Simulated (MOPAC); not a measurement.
Job for MOPAC: PM3 on CH3F (SMILES CF).

```
PM3 1SCF PRECISE CHARGE=0 THREADS=1
CH3F

C      0.11222213 1    -0.04245960 1     3.98740683 1
F     -0.52967812 1     1.09254928 1     3.50372046 1
H      0.96141597 1     0.26877351 1     4.59702934 1
H     -0.59467987 1    -0.61443084 1     4.58973145 1
H      0.45413917 1    -0.63811741 1     3.14065070 1
```

It printed:

```
*******************************************************************************
 **                                                                           **
 **                              MOPAC v23.2.5                                **
 **                                                                           **
 *******************************************************************************
 ** MOPAC's Digital Object Identifier: https://doi.org/10.5281/zenodo.6511958 **
 **                                                                           **
 ** Please cite the open-source release paper for use of this MOPAC version:  **
 ** J. E. Moussa and J. J. P. Stewart (2026)                                  **
 ** MOPAC: An open-source semiempirical molecular orbital program             **
 ** J. Open Source Softw., 11(119), 8025, https://doi.org/10.21105/joss.08025 **
 *******************************************************************************

                              PM3 CALCULATION RESULTS

 *******************************************************************************
 *  PM3        - The PM3 Hamiltonian to be used
 *
 *
 *
 *                 CHARGE ON SYSTEM = 0
 *
 *
 *
 *  PRECISE    - TIGHTER CRITERIA TO BE USED
 *  1SCF       - DO 1 SCF AND THEN STOP
 *  THREADS=1  - MULTI-THREADING NOT USED
 *  T=         - A TIME OF 172800.0 SECONDS REQUESTED
 *  DUMP=N     - RESTART FILE WRITTEN EVERY 7200.0 SECONDS REQUESTED
 *******************************************************************************
PM3 1SCF PRECISE CHARGE=0 THREADS=1
 CH3F

   ATOM   CHEMICAL          X               Y               Z
  NUMBER   SYMBOL      (ANGSTROMS)     (ANGSTROMS)     (ANGSTROMS)

     1       C          0.11222213  *  -0.04245960  *   3.98740683  *
     2       F         -0.52967812  *   1.09254928  *   3.50372046  *
     3       H          0.96141597  *   0.26877351  *   4.59702934  *
     4       H         -0.59467987  *  -0.61443084  *   4.58973145  *
     5       H          0.45413917  *  -0.63811741  *   3.14065070  *



          CARTESIAN COORDINATES

    NO.       ATOM           X           Y           Z

     1         C          0.1122     -0.0425      3.9874
     2         F         -0.5297      1.0925      3.5037
     3         H          0.9614      0.2688      4.5970
     4         H         -0.5947     -0.6144      4.5897
     5         H          0.4541     -0.6381      3.1407

  H: (PM3): J. J. P. STEWART, J. COMP. CHEM. 10, 209 (1989).
  C: (PM3): J. J. P. STEWART, J. COMP. CHEM. 10, 209 (1989).
  F: (PM3): J. J. P. STEWART, J. COMP. CHEM. 10, 209 (1989).

           Empirical Formula: C H3 F  =     5 atoms



      MOLECULAR POINT GROUP   :   C3v


      RHF CALCULATION, NO. OF DOUBLY OCCUPIED LEVELS = 7


 -------------------------------------------------------------------------------
 PM3 1SCF PRECISE CHARGE=0 THREADS=1
 CH3F



     1SCF WAS SPECIFIED, SO BFGS WAS NOT USED
     SCF FIELD WAS ACHIEVED


                              PM3 CALCULATION
                                                       MOPAC v23.2.5 Linux




          FINAL HEAT OF FORMATION =        -52.79560 KCAL/MOL =    -220.89679 KJ/MOL


          COSMO AREA              =         63.78 SQUARE ANGSTROMS
          COSMO VOLUME            =         45.33 CUBIC ANGSTROMS

          IONIZATION POTENTIAL    =         13.052541 EV
          HOMO LUMO ENERGIES (EV) =        -13.053  2.777
          NO. OF FILLED LEVELS    =          7
          MOLECULAR WEIGHT        =         34.0331         POINT GROUP:  C3v

          MOLECULAR DIMENSIONS (Angstroms)

            Atom       Atom       Distance
            H     4    F     2     2.02421
            H     3    H     5     1.78908
            H     5    H     4     1.33233


          SCF CALCULATIONS        =          1





   ATOM   CHEMICAL          X               Y               Z
  NUMBER   SYMBOL      (ANGSTROMS)     (ANGSTROMS)     (ANGSTROMS)

     1       C          0.11222213  *  -0.04245960  *   3.98740683  *
     2       F         -0.52967812  *   1.09254928  *   3.50372046  *
     3       H          0.96141597  *   0.26877351  *   4.59702934  *
     4       H         -0.59467987  *  -0.61443084  *   4.58973145  *
     5       H          0.45413917  *  -0.63811741  *   3.14065070  *

                             CARTESIAN COORDINATES

   1    C        0.112222130    -0.042459600     3.987406830
   2    F       -0.529678120     1.092549280     3.503720460
   3    H        0.961415970     0.268773510     4.597029340
   4    H       -0.594679870    -0.614430840     4.589731450
   5    H        0.454139170    -0.638117410     3.140650700


           Empirical Formula: C H3 F  =     5 atoms



      MOLECULAR POINT GROUP   :   C3v


                  EIGENVALUES
 -31.30468 -20.07271 -17.56385 -17.56299 -17.07989 -13.05342 -13.05254   2.77685
   3.80364   3.80514   3.91985


              NET ATOMIC CHARGES AND DIPOLE CONTRIBUTIONS

  ATOM NO.   TYPE          CHARGE      No. of ELECS.   s-Pop       p-Pop
    1          C           0.056893        3.9431     1.12769     2.81542
    2          F          -0.163799        7.1638     1.80000     5.36380
    3          H           0.035658        0.9643     0.96434
    4          H           0.035644        0.9644     0.96436
    5          H           0.035604        0.9644     0.96440
 DIPOLE           X         Y         Z       TOTAL
 POINT-CHG.     0.588    -1.039     0.443     1.274
 HYBRID         0.128    -0.227     0.097     0.278
 SUM            0.716    -1.266     0.540     1.552


          ATOMIC ORBITAL ELECTRON POPULATIONS

     Atom    s        px        py        pz
    1  C   1.12769   0.96085   0.87664   0.97794
    2  F   1.80000   1.86087   1.58626   1.91667
    3  H   0.96434
    4  H   0.96436
    5  H   0.96440

 **********************
 *                    *
 * JOB ENDED NORMALLY *
 *                    *
 **********************




 == MOPAC DONE ==
```

The run finished.

Cost: roughly 0.020 core-seconds.
